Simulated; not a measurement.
# SiOF (quartet): SPW92, PBE, r2SCAN, PBE0, B3LYP over vertical spin and charge gaps and displaced geometries, cc-pVDZ, part 2 of 3

Gaussian basis; cc-pVDZ, all electrons in the functionals. The steps go on from the part before.

## 17. r2SCAN, displaced geometry v1

The input, in.yaml:

```yaml
crystal:
  periodic: [false, false, false]
  atoms:
    - {symbol: F, position_ang: [-0.020772, 0.375223, 1.336972]}
    - {symbol: O, position_ang: [-0.021605, 0.366262, -1.491040]}
    - {symbol: Si, position_ang: [0.026359, -0.462467, -0.054996]}
basis:
  gaussian: {orbitals: cc-pVDZ}
magnetization: {spin_polarized: true, initial_magnetization: 3}
hamiltonian: {xc: {name: r2SCAN}}
output: {forces: true}
```

On the command line:

```sh
> dft run in.yaml --threads 1 --pin off --events-out ev --progress --plain --max-ram 2393MiB
```

The program printed:

```text
Functional definition: r2SCAN
  name "r2SCAN"
  cite "Furness, Kaplan, Ning, Perdew & Sun, J. Phys. Chem. Lett. 11, 8208 (2020) doi:10.1021/acs.jpclett.0c02405"
  cite "Furness, Kaplan, Ning, Perdew & Sun, J. Phys. Chem. Lett. 11, 9248 (2020) doi:10.1021/acs.jpclett.0c03077"
  parent r2scan
  parameter k0 = 0.174
  parameter k1 = 0.065
  parameter a1 = 4.9479
  exchange = r2scan_x(k0 = k0, k1 = k1, a1 = a1)
  correlation = r2scan_c
509 factors; their error is unknown
mean field evaluation 1: about -12632.7811 eV, gradient 2.4e1 eV
mean field evaluation 2: about -12627.3716 eV, gradient 4.4e1 eV
mean field evaluation 4: about -12634.8095 eV, gradient 9.7e-1 eV
mean field evaluation 8: about -12634.7918 eV, gradient 3.8e-2 eV
mean field evaluation 16: about -12634.7918 eV, gradient 6.4e-5 eV
mean field evaluation 32: about -12634.9137 eV, gradient 1.1e-5 eV
mean field -12634.91366932 eV, -464.3245130954 hartree, gradient 1.2e-6 eV, S^2 3.756146; 2 other end points of the search recorded, 0 dependent functions left out
the calculation of the forces begins
reference -12634.91367831 eV, -464.3245134258 hartree; 17, 14 occupied and 29, 32 virtual orbitals, 509 factors
Total energy: -12634.91367831 eV, -464.3245134258 hartree
Atom 0 at    -0.020772     0.375223     1.336972 Å, force    -0.036356     0.645082     0.941179 eV/Å
Atom 1 at    -0.021605     0.366262    -1.491040 Å, force    -0.095488     1.650934    -2.728633 eV/Å
Atom 2 at     0.026359    -0.462467    -0.054996 Å, force     0.131844    -2.296016     1.787454 eV/Å
Dipole moment:     0.011872    -0.208697    -0.073941 e Å
```

It took 10 s on 1 thread of Arm Neoverse V1, shared host.

From the report: ⟨S²⟩ of the determinant 3.756 (pure quartet: 3.75).

From charge 0, quartet: +10.3 kJ/mol.

## 18. r2SCAN, displaced geometry v2

The input, in.yaml:

```yaml
crystal:
  periodic: [false, false, false]
  atoms:
    - {symbol: F, position_ang: [0.081108, 0.398931, 1.305746]}
    - {symbol: O, position_ang: [-0.083767, 0.414487, -1.499519]}
    - {symbol: Si, position_ang: [-0.007146, -0.505976, -0.029043]}
basis:
  gaussian: {orbitals: cc-pVDZ}
magnetization: {spin_polarized: true, initial_magnetization: 3}
hamiltonian: {xc: {name: r2SCAN}}
output: {forces: true}
```

Same command.

The program printed:

```text
Functional definition: r2SCAN
  name "r2SCAN"
  cite "Furness, Kaplan, Ning, Perdew & Sun, J. Phys. Chem. Lett. 11, 8208 (2020) doi:10.1021/acs.jpclett.0c02405"
  cite "Furness, Kaplan, Ning, Perdew & Sun, J. Phys. Chem. Lett. 11, 9248 (2020) doi:10.1021/acs.jpclett.0c03077"
  parent r2scan
  parameter k0 = 0.174
  parameter k1 = 0.065
  parameter a1 = 4.9479
  exchange = r2scan_x(k0 = k0, k1 = k1, a1 = a1)
  correlation = r2scan_c
509 factors; their error is unknown
mean field evaluation 1: about -12632.9303 eV, gradient 2.4e1 eV
mean field evaluation 2: about -12626.4062 eV, gradient 4.7e1 eV
mean field evaluation 4: about -12634.9737 eV, gradient 1.5e0 eV
mean field evaluation 8: about -12634.9606 eV, gradient 3.3e-2 eV
mean field evaluation 16: about -12634.9606 eV, gradient 5.1e-5 eV
mean field evaluation 32: about -12635.0514 eV, gradient 4.6e-5 eV
mean field -12635.05142265 eV, -464.3295754370 hartree, gradient 1.5e-7 eV, S^2 3.757120; 2 other end points of the search recorded, 0 dependent functions left out
the calculation of the forces begins
reference -12635.05143160 eV, -464.3295757659 hartree; 17, 14 occupied and 29, 32 virtual orbitals, 509 factors
Total energy: -12635.05143160 eV, -464.3295757659 hartree
Atom 0 at     0.081108     0.398931     1.305746 Å, force     0.083363     0.735460     1.282614 eV/Å
Atom 1 at    -0.083767     0.414487    -1.499519 Å, force    -0.045072     0.404049    -0.839911 eV/Å
Atom 2 at    -0.007146    -0.505976    -0.029043 Å, force    -0.038291    -1.139509    -0.442703 eV/Å
Dipole moment:    -0.004321    -0.261265    -0.025717 e Å
```

Run time: 13 s. Hardware: 1 thread of Arm Neoverse V1, shared host.

From the report: ⟨S²⟩ of the determinant 3.757 (pure quartet: 3.75).

From charge 0, quartet: -3.0 kJ/mol.

## 19. PBE0, charge 0, quartet

The input, in.yaml:

```yaml
crystal:
  periodic: [false, false, false]
  atoms:
    - {symbol: F, position_ang: [0.000000, 0.390347, 1.310206]}
    - {symbol: O, position_ang: [0.000000, 0.397529, -1.506653]}
    - {symbol: Si, position_ang: [0.000000, -0.490510, -0.027996]}
basis:
  gaussian: {orbitals: cc-pVDZ}
magnetization: {spin_polarized: true, initial_magnetization: 3}
hamiltonian: {xc: {name: PBE0}}
output: {orbitals: {seedname: orbitals}}
```

The command is unchanged.

The program printed (excerpt; [...] marks lines left out):

```text
Functional definition: PBE0
  name "PBE0"
  cite "Adamo & Barone, J. Chem. Phys. 110, 6158 (1999) doi:10.1063/1.478522"
  cite "Perdew, Burke & Ernzerhof, Phys. Rev. Lett. 77, 3865 (1996) doi:10.1103/PhysRevLett.77.3865"
  parent pbe
[...]
443 factors; integrals over basis functions are off by at most 5.9e-4 eV
[...]
mean field -12629.64572321 eV, -464.1309196468 hartree, gradient 1.8e-6 eV, S^2 3.754852; 2 other end points of the search recorded, 0 dependent functions left out
reference -12629.64574339 eV, -464.1309203881 hartree; 17, 14 occupied and 29, 32 virtual orbitals, 443 factors
Total energy: -12629.64574339 eV, -464.1309203881 hartree
```

Wall time 4.2 s (1 thread of Arm Neoverse V1, shared host).

From the report: ⟨S²⟩ of the determinant 3.755 (pure quartet: 3.75).

## 20. PBE0, charge 0, doublet

Changes to in.yaml since step 19:

```diff
@@ -8,3 +8,3 @@
   gaussian: {orbitals: cc-pVDZ}
-magnetization: {spin_polarized: true, initial_magnetization: 3}
+magnetization: {spin_polarized: true, initial_magnetization: 1}
 hamiltonian: {xc: {name: PBE0}}
```

Same command.

The program printed (excerpt; [...] marks lines left out):

```text
Functional definition: PBE0
  name "PBE0"
  cite "Adamo & Barone, J. Chem. Phys. 110, 6158 (1999) doi:10.1063/1.478522"
  cite "Perdew, Burke & Ernzerhof, Phys. Rev. Lett. 77, 3865 (1996) doi:10.1103/PhysRevLett.77.3865"
  parent pbe
[...]
443 factors; integrals over basis functions are off by at most 5.9e-4 eV
[...]
mean field -12632.90315190 eV, -464.2506279430 hartree, gradient 3.0e-5 eV, S^2 0.766057; 3 other end points of the search recorded, 0 dependent functions left out
reference -12632.90316932 eV, -464.2506285830 hartree; 16, 15 occupied and 30, 31 virtual orbitals, 443 factors
Total energy: -12632.90316932 eV, -464.2506285830 hartree
```

Run time: 2.2 s. Hardware: 1 thread of Arm Neoverse V1, shared host.

From the report: ⟨S²⟩ of the determinant 0.766 (pure doublet: 0.75).

From charge 0, quartet: -314.3 kJ/mol.

The fields below are evaluated on a grid from the run's orbitals.

Frontier orbitals at PBE0/cc-pVDZ (alpha spin), with the share of their density that lies nearest to each atom:

```
orbital  energy (eV)                     lies on
 HOMO-1        -9.38           O2 88 %; Si3 10 %
   HOMO        -8.46  Si3 66 %; O2 23 %; F1 11 %
   LUMO        -2.25  Si3 73 %; O2 16 %; F1 12 %
```

ELF in a plane through or near 3 of the atoms.

Ten even steps from ' ' (0.00) to '@' (0.99):
```
                        ........                        
                    ..--++++**++==::                    
                ..==**%%@@@@@@@@@@##++::                
                ::==##%%@@@@@@@@@@@@##==..              
                ..--**%%@@@@@@@@@@%%**--..              
                ..::++%%@@@@%%@@@@##--..                
            ....::::==++--..::::====..                  
          ..--------==--  ++##::..----::::..            
        ..--++****++++--  ##%%--::++****++--..          
        ::++##%%%%####**..--++..==##%%%%##++::          
        --**%%%%**::**%%**--..==##++--##%%**--..        
        ::++%%%%**==##%%**==::++####**%%%%**--          
        ..--**##%%%%%%##++::..==##%%%%%%##==::          
          ..--++******++--..  ::++######++::..          
              ..::::::::..      ..::--::..              
                                                        
                                                        
                                                        
                                                        
                                                        
```
The map spans 8.1 Å across and 6.4 Å up, centred on the molecule. Atoms in the plane (x, y in Å): F1 (1.4, -0.3), O2 (-1.4, -0.3), Si3 (0.1, 0.6).

On the surface of density 0.002 e/bohr³ the electrostatic potential runs from -1.43 V near O2 to 2.26 V near Si3.

The spin density lies nearest to O2 56 %; Si3 38 %; F1 6 %.

## 21. PBE0, charge 0, sextet

Changes to in.yaml since step 20:

```diff
@@ -8,4 +8,4 @@
   gaussian: {orbitals: cc-pVDZ}
-magnetization: {spin_polarized: true, initial_magnetization: 1}
+magnetization: {spin_polarized: true, initial_magnetization: 5}
 hamiltonian: {xc: {name: PBE0}}
-output: {orbitals: {seedname: orbitals}}
+output: {forces: true, orbitals: {seedname: orbitals}}
```

Launched as before.

The program printed:

```text
Functional definition: PBE0
  name "PBE0"
  cite "Adamo & Barone, J. Chem. Phys. 110, 6158 (1999) doi:10.1063/1.478522"
  cite "Perdew, Burke & Ernzerhof, Phys. Rev. Lett. 77, 3865 (1996) doi:10.1103/PhysRevLett.77.3865"
  parent pbe
  parameter a = 0.25
  parameter kappa = 0.804
  parameter beta = 0.06672455060314922
  exchange = (1 - a)*pbe_x(kappa = kappa, mu = beta*pi^2/3) + a*exact_x
  correlation = pbe_c(beta = beta)
443 factors; integrals over basis functions are off by at most 5.9e-4 eV
mean field evaluation 1: about -12619.1190 eV, gradient 2.1e1 eV
mean field evaluation 2: about -12560.8999 eV, gradient 1.0e2 eV
mean field evaluation 4: about -12621.1108 eV, gradient 5.5e0 eV
mean field evaluation 8: about -12621.4056 eV, gradient 1.3e-1 eV
mean field evaluation 16: about -12621.4084 eV, gradient 2.2e-3 eV
mean field evaluation 32: about -12621.3951 eV, gradient 1.5e0 eV
mean field -12621.40843633 eV, -463.8282049371 hartree, gradient 3.4e-5 eV, S^2 8.754961; 4 other end points of the search recorded, 0 dependent functions left out
the calculation of the forces begins
reference -12621.40845775 eV, -463.8282057245 hartree; 18, 13 occupied and 28, 33 virtual orbitals, 443 factors
Total energy: -12621.40845775 eV, -463.8282057245 hartree
Atom 0 at     0.000000     0.390347     1.310206 Å, force     0.000000     0.889279     3.953875 eV/Å
Atom 1 at     0.000000     0.397529    -1.506653 Å, force    -0.000000     3.646636    -8.653763 eV/Å
Atom 2 at     0.000000    -0.490510    -0.027996 Å, force     0.000000    -4.535915     4.699888 eV/Å
Dipole moment:     0.000000    -0.090381    -0.674442 e Å
```

It took 2.6 s on 1 thread of Arm Neoverse V1, shared host.

From the report: ⟨S²⟩ of the determinant 8.755 (pure sextet: 8.75).

From charge 0, quartet: +794.8 kJ/mol.

## 22. PBE0, charge 1, triplet

Changes to in.yaml since step 21:

```diff
@@ -8,3 +8,4 @@
   gaussian: {orbitals: cc-pVDZ}
-magnetization: {spin_polarized: true, initial_magnetization: 5}
+total_charge: 1
+magnetization: {spin_polarized: true, initial_magnetization: 2}
 hamiltonian: {xc: {name: PBE0}}
```

The command is unchanged.

The program printed:

```text
Functional definition: PBE0
  name "PBE0"
  cite "Adamo & Barone, J. Chem. Phys. 110, 6158 (1999) doi:10.1063/1.478522"
  cite "Perdew, Burke & Ernzerhof, Phys. Rev. Lett. 77, 3865 (1996) doi:10.1103/PhysRevLett.77.3865"
  parent pbe
  parameter a = 0.25
  parameter kappa = 0.804
  parameter beta = 0.06672455060314922
  exchange = (1 - a)*pbe_x(kappa = kappa, mu = beta*pi^2/3) + a*exact_x
  correlation = pbe_c(beta = beta)
443 factors; integrals over basis functions are off by at most 5.9e-4 eV
mean field evaluation 1: about -12609.9690 eV, gradient 5.7e1 eV
mean field evaluation 2: about -12550.9713 eV, gradient 1.3e2 eV
mean field evaluation 4: about -12621.2096 eV, gradient 1.5e1 eV
mean field evaluation 8: about -12622.0948 eV, gradient 1.3e-1 eV
mean field evaluation 16: about -12622.0950 eV, gradient 1.7e-4 eV
mean field evaluation 32: about -12622.0950 eV, gradient 7.3e-6 eV
mean field -12622.09496891 eV, -463.8534345442 hartree, gradient 7.3e-6 eV, S^2 2.008652; 1 other end points of the search recorded, 0 dependent functions left out
the calculation of the forces begins
reference -12622.09498713 eV, -463.8534352137 hartree; 16, 14 occupied and 30, 32 virtual orbitals, 443 factors
Total energy: -12622.09498713 eV, -463.8534352137 hartree
Atom 0 at     0.000000     0.390347     1.310206 Å, force     0.000000    -0.102335    -0.324441 eV/Å
Atom 1 at     0.000000     0.397529    -1.506653 Å, force     0.000000    -0.237745     0.563470 eV/Å
Atom 2 at     0.000000    -0.490510    -0.027996 Å, force    -0.000000     0.340081    -0.239029 eV/Å
Dipole moment:    -0.000000    -0.636788    -0.132009 e Å
```

Run time: 2.4 s. Hardware: 1 thread of Arm Neoverse V1, shared host.

From the report: ⟨S²⟩ of the determinant 2.009 (pure triplet: 2.00).

From charge 0, quartet: +728.5 kJ/mol.

The fields below are evaluated on a grid from the run's orbitals.

Frontier orbitals at PBE0/cc-pVDZ (alpha spin), with the share of their density that lies nearest to each atom:

```
orbital  energy (eV)                     lies on
   HOMO       -16.88  Si3 66 %; O2 21 %; F1 13 %
   LUMO       -10.03  Si3 78 %; O2 12 %; F1 10 %
```

ELF in a plane through or near 3 of the atoms.

Ten even steps from ' ' (0.00) to '@' (0.99):
```
                                                        
                        ........                        
                    ::++%%@@@@%%##==..                  
                  ..==##@@@@@@@@@@##--..                
                    --##@@@@@@@@@@**--                  
                    ::**%%%%%%@@%%++..                  
                  ..::==::..::..==--::..                
              ....::----  ++##::..------::..            
          ..::--==++**==  ##%%--::++****++--..          
          ::==****##%%##..--++..==##%%%%##++::          
        ..==##%%**::++##++::..++##++--##%%**--          
        ..==##%%##==****==::::**%%##**%%%%++::          
        ..--**%%%%%%**==::  ..++##%%%%%%##==..          
          ::==**##**++::      --++####**==::            
            ..::::::..          ::::::::..              
                                                        
                                                        
                                                        
                                                        
                                                        
```
The map spans 8.1 Å across and 6.4 Å up, centred on the molecule. Atoms in the plane (x, y in Å): F1 (1.4, -0.3), O2 (-1.4, -0.3), Si3 (0.1, 0.6).

On the surface of density 0.002 e/bohr³ the electrostatic potential runs from 4.24 V near F1 to 9.27 V near Si3.

The spin density lies nearest to O2 59 %; Si3 36 %.

## 23. PBE0, charge 1, quintet

Changes to in.yaml since step 22:

```diff
@@ -9,4 +9,4 @@
 total_charge: 1
-magnetization: {spin_polarized: true, initial_magnetization: 2}
+magnetization: {spin_polarized: true, initial_magnetization: 4}
 hamiltonian: {xc: {name: PBE0}}
-output: {forces: true, orbitals: {seedname: orbitals}}
+output: {orbitals: {seedname: orbitals}}
```

Launched as before.

The program printed (excerpt; [...] marks lines left out):

```text
Functional definition: PBE0
  name "PBE0"
  cite "Adamo & Barone, J. Chem. Phys. 110, 6158 (1999) doi:10.1063/1.478522"
  cite "Perdew, Burke & Ernzerhof, Phys. Rev. Lett. 77, 3865 (1996) doi:10.1103/PhysRevLett.77.3865"
  parent pbe
[...]
443 factors; integrals over basis functions are off by at most 5.9e-4 eV
[...]
mean field -12616.75856684 eV, -463.6573253852 hartree, gradient 5.0e-5 eV, S^2 6.005332; 0 other end points of the search recorded, 0 dependent functions left out
reference -12616.75858818 eV, -463.6573261696 hartree; 17, 13 occupied and 29, 33 virtual orbitals, 443 factors
Total energy: -12616.75858818 eV, -463.6573261696 hartree
```

It took 1.5 s on 1 thread of Arm Neoverse V1, shared host.

From the report: ⟨S²⟩ of the determinant 6.005 (pure quintet: 6.00).

From charge 0, quartet: +1243.4 kJ/mol.

The fields below are evaluated on a grid from the run's orbitals.

Frontier orbitals at PBE0/cc-pVDZ (alpha spin), with the share of their density that lies nearest to each atom:

```
orbital  energy (eV)                     lies on
 HOMO-1       -16.86  Si3 72 %; F1 16 %; O2 12 %
   HOMO       -12.35   Si3 80 %; F1 11 %; O2 9 %
   LUMO        -7.12  Si3 60 %; O2 22 %; F1 18 %
```

ELF in a plane through or near 3 of the atoms.

Ten even steps from '0' (0.00) to '9' (0.94):
```
0000000000000000000000000000
0000000000000000000000000000
0000000000001211000000000000
0000000000023443100000000000
0000000000135665210000000000
0000000000135555310000000000
0000000000121121221100000000
0000001122220682134321000000
0000013456630893267653100000
0000136788971351588875200000
0000369963795125853886300000
0000379985785236876886200000
0000269999752125789874100000
0000147888631013577752000000
0000012443200001233210000000
0000000111000000000000000000
0000000000000000000000000000
0000000000000000000000000000
0000000000000000000000000000
0000000000000000000000000000
```
The map spans 8.1 Å across and 6.4 Å up, centred on the molecule. Atoms in the plane (x, y in Å): F1 (1.4, -0.3), O2 (-1.4, -0.3), Si3 (0.1, 0.6).

On the surface of density 0.002 e/bohr³ the electrostatic potential runs from 3.87 V near F1 to 9.24 V near O2.

The spin density lies nearest to O2 53 %; Si3 41 %; F1 7 %.

## 24. PBE0, displaced geometry v1

The input, in.yaml:

```yaml
crystal:
  periodic: [false, false, false]
  atoms:
    - {symbol: F, position_ang: [-0.020772, 0.375223, 1.336972]}
    - {symbol: O, position_ang: [-0.021605, 0.366262, -1.491040]}
    - {symbol: Si, position_ang: [0.026359, -0.462467, -0.054996]}
basis:
  gaussian: {orbitals: cc-pVDZ}
magnetization: {spin_polarized: true, initial_magnetization: 3}
hamiltonian: {xc: {name: PBE0}}
output: {forces: true, orbitals: {seedname: orbitals}}
```

Launched as before.

The program printed:

```text
Functional definition: PBE0
  name "PBE0"
  cite "Adamo & Barone, J. Chem. Phys. 110, 6158 (1999) doi:10.1063/1.478522"
  cite "Perdew, Burke & Ernzerhof, Phys. Rev. Lett. 77, 3865 (1996) doi:10.1103/PhysRevLett.77.3865"
  parent pbe
  parameter a = 0.25
  parameter kappa = 0.804
  parameter beta = 0.06672455060314922
  exchange = (1 - a)*pbe_x(kappa = kappa, mu = beta*pi^2/3) + a*exact_x
  correlation = pbe_c(beta = beta)
443 factors; integrals over basis functions are off by at most 5.8e-4 eV
mean field evaluation 1: about -12627.5774 eV, gradient 2.2e1 eV
mean field evaluation 2: about -12625.6396 eV, gradient 3.2e1 eV
mean field evaluation 4: about -12629.3081 eV, gradient 2.0e0 eV
mean field evaluation 8: about -12629.4116 eV, gradient 1.2e-1 eV
mean field evaluation 16: about -12629.4120 eV, gradient 4.0e-4 eV
mean field evaluation 32: about -12629.5406 eV, gradient 6.0e-2 eV
mean field -12629.54060996 eV, -464.1270568059 hartree, gradient 7.8e-7 eV, S^2 3.754101; 2 other end points of the search recorded, 0 dependent functions left out
the calculation of the forces begins
reference -12629.54063009 eV, -464.1270575456 hartree; 17, 14 occupied and 29, 32 virtual orbitals, 443 factors
Total energy: -12629.54063009 eV, -464.1270575456 hartree
Atom 0 at    -0.020772     0.375223     1.336972 Å, force    -0.033163     0.588188     0.829748 eV/Å
Atom 1 at    -0.021605     0.366262    -1.491040 Å, force    -0.093573     1.617986    -2.654465 eV/Å
Atom 2 at     0.026359    -0.462467    -0.054996 Å, force     0.126736    -2.206174     1.824717 eV/Å
Dipole moment:     0.012648    -0.222387    -0.084187 e Å
```

It took 4.2 s on 1 thread of Arm Neoverse V1, shared host.

From the report: ⟨S²⟩ of the determinant 3.754 (pure quartet: 3.75).

From charge 0, quartet: +10.1 kJ/mol.

## 25. PBE0, displaced geometry v2

The input, in.yaml:

```yaml
crystal:
  periodic: [false, false, false]
  atoms:
    - {symbol: F, position_ang: [0.081108, 0.398931, 1.305746]}
    - {symbol: O, position_ang: [-0.083767, 0.414487, -1.499519]}
    - {symbol: Si, position_ang: [-0.007146, -0.505976, -0.029043]}
basis:
  gaussian: {orbitals: cc-pVDZ}
magnetization: {spin_polarized: true, initial_magnetization: 3}
hamiltonian: {xc: {name: PBE0}}
output: {forces: true, orbitals: {seedname: orbitals}}
```

The command is unchanged.

The program printed:

```text
Functional definition: PBE0
  name "PBE0"
  cite "Adamo & Barone, J. Chem. Phys. 110, 6158 (1999) doi:10.1063/1.478522"
  cite "Perdew, Burke & Ernzerhof, Phys. Rev. Lett. 77, 3865 (1996) doi:10.1103/PhysRevLett.77.3865"
  parent pbe
  parameter a = 0.25
  parameter kappa = 0.804
  parameter beta = 0.06672455060314922
  exchange = (1 - a)*pbe_x(kappa = kappa, mu = beta*pi^2/3) + a*exact_x
  correlation = pbe_c(beta = beta)
443 factors; integrals over basis functions are off by at most 6.0e-4 eV
mean field evaluation 1: about -12627.7269 eV, gradient 2.2e1 eV
mean field evaluation 2: about -12625.4071 eV, gradient 3.4e1 eV
mean field evaluation 4: about -12629.4867 eV, gradient 1.4e0 eV
mean field evaluation 8: about -12629.5771 eV, gradient 4.2e-2 eV
mean field evaluation 16: about -12629.5771 eV, gradient 5.3e-4 eV
mean field evaluation 32: about -12629.6745 eV, gradient 1.0e-1 eV
mean field -12629.67458902 eV, -464.1319804456 hartree, gradient 1.1e-7 eV, S^2 3.755093; 2 other end points of the search recorded, 0 dependent functions left out
the calculation of the forces begins
reference -12629.67460914 eV, -464.1319811851 hartree; 17, 14 occupied and 29, 32 virtual orbitals, 443 factors
Total energy: -12629.67460914 eV, -464.1319811851 hartree
Atom 0 at     0.081108     0.398931     1.305746 Å, force     0.076743     0.678453     1.180496 eV/Å
Atom 1 at    -0.083767     0.414487    -1.499519 Å, force    -0.041098     0.368832    -0.765926 eV/Å
Atom 2 at    -0.007146    -0.505976    -0.029043 Å, force    -0.035645    -1.047285    -0.414570 eV/Å
Dipole moment:    -0.005007    -0.276316    -0.034642 e Å
```

Run time: 5.5 s. Hardware: 1 thread of Arm Neoverse V1, shared host.

From the report: ⟨S²⟩ of the determinant 3.755 (pure quartet: 3.75).

From charge 0, quartet: -2.8 kJ/mol.

(Continued in part 3 of 3.)
